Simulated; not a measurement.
# AlH2+ (triplet): one geometry, many settings at distance Al1–H2 = 3.875 Å

Aim: run AlH2+ (triplet) at one geometry under a spread of methods and options, and see what each costs and gives.

The runs use an electronic-structure code, Gaussian basis; the settings change from run to run.

19 further runs of the same task are left out: 4 for a known fault of the program, 9 that didn't finish, 6 set aside as unsound or not needed.

### 1 What is computed

The geometry derives from a PBE0/def2-TZVP stationary point (not a proven minimum). One bond is set to the value named and the two fragments are kept rigid.

3 atoms, charge 1, spin multiplicity 3.

Atoms are counted from 1 here; the program's logs count them from 0.

Bond lengths: Al1–H3 1.722 Å.

### 2 CCSD(T)/STO-3G

File in.yaml:

```yaml
crystal:
  periodic: [false, false, false]
  atoms:
    - {symbol: Al, position_ang: [0.000000, -0.039087, -0.165906]}
    - {symbol: H, position_ang: [0.000000, 1.984982, 3.138450]}
    - {symbol: H, position_ang: [0.000000, -0.938666, 1.302685]}
basis:
  gaussian: {orbitals: STO-3G}
total_charge: 1
magnetization: {spin_polarized: true, initial_magnetization: 2}
hamiltonian: {xc: {name: PBE0}}
correlation: {method: ccsd_t, electrons: outside_noble_gas}
```

Run with:

```bash
> dft run in.yaml --threads 1 --pin off --events-out ev --progress --plain --max-ram 2393MiB
```

Log, shortened:

```text
Functional definition: PBE0
  name "PBE0"
  cite "Adamo & Barone, J. Chem. Phys. 110, 6158 (1999) doi:10.1063/1.478522"
  cite "Perdew, Burke & Ernzerhof, Phys. Rev. Lett. 77, 3865 (1996) doi:10.1103/PhysRevLett.77.3865"
  parent pbe
[...]
113 factors; integrals over basis functions are off by at most 1.3e-5 eV
[...]
mean field -6535.41743994 eV, -240.1721610528 hartree, gradient 3.1e-6 eV, S^2 2.014466; 0 other end points of the search recorded, 0 dependent functions left out
5 core orbitals not correlated: weight in the atoms' cores, before any rotation towards them, 0.999 or more for the frozen orbitals, at most 0.000 for the correlated occupied ones
reference -6526.14261521 eV, -239.8313175307 hartree; 3, 1 occupied and 3, 5 virtual orbitals, 113 factors
second order -0.53561994 eV of doubles, -0.04751753 eV of singles
cycle   1  -0.82176386 eV  change   -2.4e-1 eV  update   5.3e-2
[...]
cycle  10  -1.01787127 eV  change    2.4e-6 eV  update   5.3e-7
perturbative correction -0.00838694 eV, -0.0003082143 hartree
Total energy: -6527.16887342 eV, -239.8690318241 hartree
```

It took 0.45 s on 1 thread of Intel Xeon Platinum 8259CL at 2.50GHz, shared host.

From the report: ⟨S²⟩ of the determinant 2.014 (pure triplet: 2.00); correlation -1.0263 eV; T1 0.014; largest double amplitude 0.14. The orbitals are Kohn-Sham ones, so correlation energy and T1 don't compare with those on Hartree-Fock orbitals.

### 3 NEVPT4(SD)(4,5)/cc-pVDZ

File in.yaml:

```yaml
crystal:
  periodic: [false, false, false]
  atoms:
    - {symbol: Al, position_ang: [0.000000, -0.039087, -0.165906]}
    - {symbol: H, position_ang: [0.000000, 1.984982, 3.138450]}
    - {symbol: H, position_ang: [0.000000, -0.938666, 1.302685]}
basis:
  gaussian: {orbitals: cc-pVDZ}
total_charge: 1
magnetization: {spin_polarized: false, initial_magnetization: 2}
correlation: {method: fic_nevpt4_sd, electrons: outside_noble_gas, active_space: {window: {electrons: 4, orbitals: 5}, states: [{multiplicity: 3, weights: [1, 1, 1]}], root: 0}}
```

The command is unchanged.

Log, shortened:

```text
Functional definition: HF
  name "HF"
  cite "Fock, Z. Phys. 61, 126 (1930) doi:10.1007/BF01340294"
  parent pbe
[...]
480 factors; integrals over basis functions are off by at most 1.7e-7 eV
[...]
mean field -6603.64708208 eV, -242.6795541535 hartree, gradient 3.2e-6 eV, S^2 2.000000; 0 other end points of the search recorded, 0 dependent functions left out
reference -6603.64708208 eV, -242.6795541535 hartree; 8, 6 occupied and 20, 22 virtual orbitals, 480 factors
state -6603.62314329 eV, -242.6786744192 hartree
state -6600.95774203 eV, -242.5807227298 hartree
state -6600.92695258 eV, -242.5795912382 hartree
state -6603.62314329 eV, -242.6786744192 hartree; corrected -6604.66716736 eV, -242.7170415961 hartree
state -6600.95774203 eV, -242.5807227298 hartree; corrected -6601.49131338 eV, -242.6003311153 hartree
state -6600.92695258 eV, -242.5795912382 hartree; corrected -6601.45980472 eV, -242.5991731933 hartree
Total energy: -6604.66716736 eV, -242.7170415961 hartree
```

Run time: 0.9 s. Hardware: 1 thread of Intel Xeon Platinum 8259CL at 2.50GHz, shared host.

From the report: 52 determinants; active occupations (of the averaged states) 1.82, 1.00, 0.48, 0.35, 0.35.

### 4 CASSCF(6,6)/6-31G*

File in.yaml:

```yaml
crystal:
  periodic: [false, false, false]
  atoms:
    - {symbol: Al, position_ang: [0.000000, -0.039087, -0.165906]}
    - {symbol: H, position_ang: [0.000000, 1.984982, 3.138450]}
    - {symbol: H, position_ang: [0.000000, -0.938666, 1.302685]}
basis:
  gaussian: {orbitals: "6-31G*"}
total_charge: 1
magnetization: {spin_polarized: false, initial_magnetization: 2}
correlation: {active_space: {window: {electrons: 6, orbitals: 6}, states: [{multiplicity: 3, weights: [1, 1, 1, 1]}, {multiplicity: 5, weights: [1]}], root: 0}}
output: {forces: true}
```

The command is unchanged.

Log, shortened:

```text
Functional definition: HF
  name "HF"
  cite "Fock, Z. Phys. 61, 126 (1930) doi:10.1007/BF01340294"
  parent pbe
[...]
377 factors; integrals over basis functions are off by at most 2.2e-7 eV
[...]
mean field -6603.19831264 eV, -242.6630621809 hartree, gradient 8.3e-6 eV, S^2 2.000000; 0 other end points of the search recorded, 0 dependent functions left out
reference -6603.19831264 eV, -242.6630621809 hartree; 8, 6 occupied and 15, 17 virtual orbitals, 377 factors
state -6603.17701160 eV, -242.6622793820 hartree
state -6600.45929831 eV, -242.5624052609 hartree
state -6600.40552438 eV, -242.5604291056 hartree
state -6598.57189854 eV, -242.4930445987 hartree
state -6598.55856295 eV, -242.4925545249 hartree
[...]
Total energy: -6603.17701160 eV, -242.6622793820 hartree
Atom 0 at     0.000000    -0.039087    -0.165906 Å, force    -0.000000     0.253208    -0.368744 eV/Å
Atom 1 at     0.000000     1.984982     3.138450 Å, force    -0.000000    -0.007300    -0.018315 eV/Å
Atom 2 at     0.000000    -0.938666     1.302685 Å, force     0.000000    -0.245908     0.387059 eV/Å
Dipole moment:    -0.000000    -0.128508    -0.197385 e Å
```

Run time: 2 s. Hardware: 1 thread of Intel Xeon Platinum 8259CL at 2.50GHz, shared host.

From the report: 400 determinants; active occupations (of the averaged states) 2.00, 1.50, 1.00, 0.69, 0.61, 0.21.

### 5 NEVPT4(SD)(2,3)/def2-SVPD

File in.yaml:

```yaml
crystal:
  periodic: [false, false, false]
  atoms:
    - {symbol: Al, position_ang: [0.000000, -0.039087, -0.165906]}
    - {symbol: H, position_ang: [0.000000, 1.984982, 3.138450]}
    - {symbol: H, position_ang: [0.000000, -0.938666, 1.302685]}
basis:
  gaussian: {orbitals: def2-SVPD}
total_charge: 1
magnetization: {spin_polarized: false, initial_magnetization: 2}
correlation: {method: fic_nevpt4_sd, electrons: outside_noble_gas, active_space: {window: {electrons: 2, orbitals: 3}}}
```

The command is unchanged.

Log:

```text
Functional definition: HF
  name "HF"
  cite "Fock, Z. Phys. 61, 126 (1930) doi:10.1007/BF01340294"
  parent pbe
  exchange = exact_x
  correlation = 0
370 factors; integrals over basis functions are off by at most 1.1e-3 eV
mean field evaluation 1: about -6600.8253 eV, gradient 6.1e0 eV
mean field evaluation 2: about -6600.8257 eV, gradient 6.1e0 eV
mean field evaluation 4: about -6601.4205 eV, gradient 1.1e0 eV
mean field evaluation 8: about -6601.4836 eV, gradient 1.3e-1 eV
mean field -6601.48384514 eV, -242.6000566623 hartree, gradient 1.9e-6 eV, S^2 2.000000; 0 other end points of the search recorded, 0 dependent functions left out
reference -6601.48384514 eV, -242.6000566623 hartree; 8, 6 occupied and 32, 34 virtual orbitals, 370 factors
state -6601.48384514 eV, -242.6000566623 hartree
state -6601.48384514 eV, -242.6000566623 hartree; corrected -6602.75317941 eV, -242.6467038366 hartree
WARN: 1 active orbitals are nearly empty or full. The corrections depend on them more than the energy does, and are more stable in an active space without them
Total energy: -6602.75317941 eV, -242.6467038366 hartree
```

Run time: 0.72 s. Hardware: 1 thread of Intel Xeon Platinum 8259CL at 2.50GHz, shared host.

From the report: 5 determinants; active occupations 1.00, 1.00, 0.00. The report marks this result as in doubt.

### 6 CASSCF(2,6)/6-31++G**

File in.yaml:

```yaml
crystal:
  periodic: [false, false, false]
  atoms:
    - {symbol: Al, position_ang: [0.000000, -0.039087, -0.165906]}
    - {symbol: H, position_ang: [0.000000, 1.984982, 3.138450]}
    - {symbol: H, position_ang: [0.000000, -0.938666, 1.302685]}
basis:
  gaussian: {orbitals: "6-31++G**"}
total_charge: 1
magnetization: {spin_polarized: false, initial_magnetization: 2}
hamiltonian: {pseudopotentials: {relativity: scalar}}
correlation: {active_space: {window: {electrons: 2, orbitals: 6}, states: [{multiplicity: 3, weights: [1, 1, 0.5]}], root: 2}}
accuracy: high
scf: {lower_state_search: full}
```

Same command.

Log:

```text
Functional definition: HF
  name "HF"
  cite "Fock, Z. Phys. 61, 126 (1930) doi:10.1007/BF01340294"
  parent pbe
  exchange = exact_x
  correlation = 0
584 factors; integrals over basis functions are off by at most 4.8e-9 eV
mean field evaluation 1: about -6613.2875 eV, gradient 6.1e0 eV
mean field evaluation 2: about -6613.2887 eV, gradient 6.1e0 eV
mean field evaluation 4: about -6613.9502 eV, gradient 1.1e0 eV
mean field evaluation 8: about -6614.0224 eV, gradient 1.3e-1 eV
mean field evaluation 16: about -6605.2961 eV, gradient 2.0e1 eV
mean field evaluation 32: about -6614.0227 eV, gradient 2.5e-8 eV
mean field evaluation 64: about -6613.9568 eV, gradient 2.1e0 eV
mean field -6614.02272830 eV, -243.0608521195 hartree, gradient 2.7e-8 eV, S^2 2.000000; 4 other end points of the search recorded, 0 dependent functions left out
reference -6614.02272830 eV, -243.0608521195 hartree; 8, 6 occupied and 27, 29 virtual orbitals, 584 factors
state -6614.01216228 eV, -243.0604638253 hartree
state -6610.20569374 eV, -242.9205786866 hartree
state -6610.17419672 eV, -242.9194211925 hartree
Total energy: -6610.17419672 eV, -242.9194211925 hartree
Relativity: scalar
```

Run time: 3 s. Hardware: 1 thread of Intel Xeon Platinum 8259CL at 2.50GHz, shared host.

From the report: 36 determinants; active occupations (of the averaged states) 1.00, 0.40, 0.40, 0.20, 0.00, 0.00.

### 7 CCSD(T)/6-31G*

File in.yaml:

```yaml
crystal:
  periodic: [false, false, false]
  atoms:
    - {symbol: Al, position_ang: [0.000000, -0.039087, -0.165906]}
    - {symbol: H, position_ang: [0.000000, 1.984982, 3.138450]}
    - {symbol: H, position_ang: [0.000000, -0.938666, 1.302685]}
basis:
  gaussian: {orbitals: "6-31G*"}
total_charge: 1
magnetization: {spin_polarized: true, initial_magnetization: 2}
hamiltonian: {xc: {name: PBE0}}
correlation: {method: ccsd_t, electrons: all}
```

The command is unchanged.

Log, shortened:

```text
Functional definition: PBE0
  name "PBE0"
  cite "Adamo & Barone, J. Chem. Phys. 110, 6158 (1999) doi:10.1063/1.478522"
  cite "Perdew, Burke & Ernzerhof, Phys. Rev. Lett. 77, 3865 (1996) doi:10.1103/PhysRevLett.77.3865"
  parent pbe
[...]
231 factors; integrals over basis functions are off by at most 6.5e-4 eV
[...]
mean field -6613.45986782 eV, -243.0401673784 hartree, gradient 2.2e-6 eV, S^2 2.013142; 0 other end points of the search recorded, 0 dependent functions left out
reference -6603.22259511 eV, -242.6639545452 hartree; 8, 6 occupied and 15, 17 virtual orbitals, 231 factors
second order -0.95911973 eV of doubles, -0.09817893 eV of singles
cycle   1  -1.23151871 eV  change   -1.7e-1 eV  update   4.6e-2
[...]
cycle   9  -1.36292081 eV  change   -2.3e-6 eV  update   1.2e-5
perturbative correction -0.02053870 eV, -0.0007547834 hartree
Total energy: -6604.60605462 eV, -242.7147957447 hartree
```

Wall time 0.96 s (1 thread of Intel Xeon Platinum 8259CL at 2.50GHz, shared host).

From the report: ⟨S²⟩ of the determinant 2.013 (pure triplet: 2.00); correlation -1.3835 eV; T1 0.011; largest double amplitude 0.10. The orbitals are Kohn-Sham ones, so correlation energy and T1 don't compare with those on Hartree-Fock orbitals.

### 8 CCSDT on UHF/6-31G

in.yaml, as its differences from that of step 7:

```diff
@@ -7,6 +7,7 @@
 basis:
-  gaussian: {orbitals: "6-31G*"}
+  gaussian: {orbitals: 6-31G}
 total_charge: 1
 magnetization: {spin_polarized: true, initial_magnetization: 2}
-hamiltonian: {xc: {name: PBE0}}
-correlation: {method: ccsd_t, electrons: all}
+hamiltonian: {pseudopotentials: {relativity: scalar}}
+correlation: {method: ccsdt, electrons: outside_noble_gas}
+scf: {lower_state_search: full}
```

Launched as before.

Log, shortened:

```text
Functional definition: HF
  name "HF"
  cite "Fock, Z. Phys. 61, 126 (1930) doi:10.1007/BF01340294"
  parent pbe
[...]
335 factors; integrals over basis functions are off by at most 1.5e-7 eV
[...]
mean field -6613.94862763 eV, -243.0581289701 hartree, gradient 1.6e-6 eV, S^2 2.047505; 4 other end points of the search recorded, 0 dependent functions left out
5 core orbitals not correlated: weight in the atoms' cores, before any rotation towards them, 1.000 or more for the frozen orbitals, at most 0.000 for the correlated occupied ones
reference -6613.94862763 eV, -243.0581289701 hartree; 3, 1 occupied and 9, 11 virtual orbitals, 335 factors
second order -0.48275253 eV of doubles, -0.00000000 eV of singles
cycle   1  -0.67389801 eV  change   -1.9e-1 eV  update   5.4e-2
[...]
cycle  13  -0.88830962 eV  change    6.6e-8 eV  update   4.5e-7
Total energy: -6614.83693725 eV, -243.0907737466 hartree
Relativity: scalar
```

Wall time 0.81 s (1 thread of Intel Xeon Platinum 8259CL at 2.50GHz, shared host).

From the report: ⟨S²⟩ of the determinant 2.048 (pure triplet: 2.00); correlation -0.8883 eV; T1 0.025; largest double amplitude 0.10.

### 9 MRCISD+Q(2,8)/def2-SVP

File in.yaml:

```yaml
crystal:
  periodic: [false, false, false]
  atoms:
    - {symbol: Al, position_ang: [0.000000, -0.039087, -0.165906]}
    - {symbol: H, position_ang: [0.000000, 1.984982, 3.138450]}
    - {symbol: H, position_ang: [0.000000, -0.938666, 1.302685]}
basis:
  gaussian: {orbitals: def2-SVP}
total_charge: 1
magnetization: {spin_polarized: false, initial_magnetization: 2}
correlation: {method: fic_mrcisd_q, electrons: outside_noble_gas, active_space: {window: {electrons: 2, orbitals: 8}, states: [{multiplicity: 3, weights: [0.5, 1, 1, 1]}]}}
```

Same command.

Log, shortened:

```text
Functional definition: HF
  name "HF"
  cite "Fock, Z. Phys. 61, 126 (1930) doi:10.1007/BF01340294"
  parent pbe
[...]
415 factors; integrals over basis functions are off by at most 1.5e-7 eV
[...]
mean field -6601.42222068 eV, -242.5977920053 hartree, gradient 5.7e-6 eV, S^2 2.000000; 0 other end points of the search recorded, 0 dependent functions left out
reference -6601.42222068 eV, -242.5977920053 hartree; 8, 6 occupied and 20, 22 virtual orbitals, 415 factors
state -6601.40161556 eV, -242.5970347812 hartree
state -6597.60890548 eV, -242.4576552564 hartree
state -6597.58048797 eV, -242.4566109321 hartree
state -6594.18264513 eV, -242.3317425108 hartree
contracted CI cycle   1: correlation 0.00000000 eV, 0.0000000000 hartree, residual 7.02e0 eV
contracted CI cycle   2: correlation -1.17539655 eV, -0.0431950267 hartree, residual 1.78e0 eV
[...]
contracted CI cycle  29: correlation -1.36680325 eV, -0.0502290931 hartree, residual 5.34e-4 eV
contracted CI cycle  30: correlation -1.36680328 eV, -0.0502290942 hartree, residual 8.71e-4 eV
contracted CI cycle  31: correlation -1.36680323 eV, -0.0502290922 hartree, residual 9.34e-4 eV
contracted CI cycle  32: correlation -1.36680325 eV, -0.0502290928 hartree, residual 2.98e-4 eV
contracted CI cycle  33: correlation -1.36680325 eV, -0.0502290929 hartree, residual 1.21e-4 eV
contracted CI cycle  34: correlation -1.36680325 eV, -0.0502290930 hartree, residual 3.75e-4 eV
contracted CI cycle  35: correlation -1.36680325 eV, -0.0502290929 hartree, residual 1.50e-4 eV
contracted CI cycle  36: correlation -1.36680325 eV, -0.0502290929 hartree, residual 5.17e-5 eV
contracted CI cycle  37: correlation -1.36680325 eV, -0.0502290929 hartree, residual 2.99e-5 eV
state -6594.18264513 eV, -242.3317425108 hartree; corrected -6595.68942073 eV, -242.3871154928 hartree
Total energy: -6598.85205146 eV, -242.5033400285 hartree
```

Wall time 7.5 s (1 thread of Intel Xeon Platinum 8259CL at 2.50GHz, shared host).

From the report: 50 determinants; active occupations (of the averaged states) 0.71, 0.57, 0.43, 0.29, 0.01, 0.00, 0.00, 0.00.

### 10 BCCD(T) on ROHF/cc-pVTZ

File in.yaml:

```yaml
crystal:
  periodic: [false, false, false]
  atoms:
    - {symbol: Al, position_ang: [0.000000, -0.039087, -0.165906]}
    - {symbol: H, position_ang: [0.000000, 1.984982, 3.138450]}
    - {symbol: H, position_ang: [0.000000, -0.938666, 1.302685]}
basis:
  gaussian: {orbitals: cc-pVTZ}
total_charge: 1
magnetization: {spin_polarized: false, initial_magnetization: 2}
correlation: {method: bccd_t, electrons: outside_noble_gas}
accuracy: high
output: {forces: true}
```

The command is unchanged.

Log, shortened:

```text
Functional definition: HF
  name "HF"
  cite "Fock, Z. Phys. 61, 126 (1930) doi:10.1007/BF01340294"
  parent pbe
[...]
836 factors; integrals over basis functions are off by at most 3.5e-9 eV
[...]
mean field -6603.85984034 eV, -242.6873728755 hartree, gradient 2.1e-8 eV, S^2 2.000000; 0 other end points of the search recorded, 0 dependent functions left out
[...]
5 core orbitals not correlated: weight in the atoms' cores, before any rotation towards them, 1.000 or more for the frozen orbitals, at most 0.000 for the correlated occupied ones
reference -6603.85984034 eV, -242.6873728755 hartree; 3, 1 occupied and 54, 56 virtual orbitals, 836 factors
second order -0.98480648 eV of doubles, -0.05400484 eV of singles
cycle   1  -1.28190921 eV  change   -2.4e-1 eV  update   5.3e-2
[...]
cycle  26  -1.44520601 eV  change  -2.9e-10 eV  update  3.5e-10
perturbative correction -0.01990167 eV, -0.0007313728 hartree
[...]
Total energy: -6605.32494801 eV, -242.7412145894 hartree
Atom 0 at     0.000000    -0.039087    -0.165906 Å, force    -0.000000    -0.393131     0.703809 eV/Å
Atom 1 at     0.000000     1.984982     3.138450 Å, force     0.000000    -0.010196    -0.025482 eV/Å
Atom 2 at     0.000000    -0.938666     1.302685 Å, force     0.000000     0.403328    -0.678327 eV/Å
Dipole moment:     0.000000    -0.050928    -0.288657 e Å
```

Run time: 14 s. Hardware: 1 thread of Intel Xeon Platinum 8259CL at 2.50GHz, shared host; peak memory 0.53 GiB.

From the report: correlation -1.4651 eV; largest double amplitude 0.09.

### 11 All runs side by side

Where basis and cores are those of an earlier FCI/cc-pVTZ run (-6605.3324 eV), and the state is the same kind, the miss against it is given. † marks a result that the program doubts.

```
                                                               level         correlated  functions  energy (eV)  from FCI (meV)    time
                                   CCSD(T)/STO-3G (on PBE0 orbitals)  outside noble gas         11   -6527.1689                  0.45 s
                 NEVPT4(SD)(4,5)/cc-pVDZ (lowest root of an average)  outside noble gas         28   -6604.6672                   0.9 s
                      CASSCF(6,6)/6-31G* (lowest root of an average)                            23   -6603.1770                     2 s
                                         NEVPT4(SD)(2,3)/def2-SVPD †  outside noble gas         40   -6602.7532                  0.72 s
CASSCF(2,6)/6-31++G** (excited root 2 of an average, relativity set)                            35   -6610.1742                     3 s
                                   CCSD(T)/6-31G* (on PBE0 orbitals)                all         23   -6604.6061                  0.96 s
                                 CCSDT on UHF/6-31G (relativity set)  outside noble gas         17   -6614.8369                  0.81 s
                     MRCISD+Q(2,8)/def2-SVP (mean of several states)  outside noble gas         28   -6598.8521                   7.5 s
                                             BCCD(T) on ROHF/cc-pVTZ  outside noble gas         62   -6605.3249             7.5    14 s
```

### 12 Outcome

| quantity | value |
| --- | --- |
| runs | 9 |
| quickest | CCSD(T)/STO-3G (on PBE0 orbitals), 0.45 s |
| slowest | BCCD(T) on ROHF/cc-pVTZ, 14 s |

**Reading.** Total energies in different bases, with other cores or another treatment of relativity can't be set against each other. BCCD(T) on ROHF/cc-pVTZ took 31 times as long as CCSD(T)/STO-3G (on PBE0 orbitals); the jobs differ in more than the method.
